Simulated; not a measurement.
For rutile GeO2, rVV10 (plane waves, PAW) gives:

| Quantity | Result |
|---|---|
| lattice constant a | 4.495 Å |
| c axis length | 2.933 Å |

Question: What does r²SCAN+rVV10 (plane waves, PAW) give for the same quantities?

Answer: 
- lattice constant a: 4.398 Å (shrinks by 2.2 %)
- lattice parameter c: 2.869 Å (falls by 2.2 %)

For comparison: lattice constant a 4.397 Å (measured, temperature not stated, no zero-point or thermal correction; as tabulated in Saito and Ono (2011), arXiv:1008.4998); lattice parameter c 2.862 Å (measured, room temperature, no zero-point or thermal correction; as tabulated in Hiroi (2015), arXiv:1503.02262).

Changes are worked out from the printed values.

Unless a cell is named, each level is at its own relaxed cell (rVV10 9.88, r²SCAN+rVV10 9.25 Å³/atom).

The program's density-functional and Hartree–Fock values are scalar-relativistic unless marked +SOC, with PAW data made under PBE.
